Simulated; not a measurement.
MgSe (rock salt, space group No. 225) is relaxed with r²SCAN in a plane-wave PAW code. What lattice parameters of the conventional cell result?

a = 5.472 Å.

Is it a metal or does it have a gap at this level?

A gap of 2.48 eV, indirect.

Measured, for comparison: a (Å) 5.460 [room temperature; as given in M J Lucero, T M Henderson, G E Scuseria, Journal of Physics Condensed Matter (2012), arXiv:1111.4515] against 5.472. The calculation is for a static lattice.

Space group Fm-3m (rock salt). The cell was relaxed with r²SCAN under the symmetry of its start. Scalar-relativistic: spin–orbit coupling is off unless named, which matters more the heavier the elements.

Potentials: the later of the program's two PAW sets.
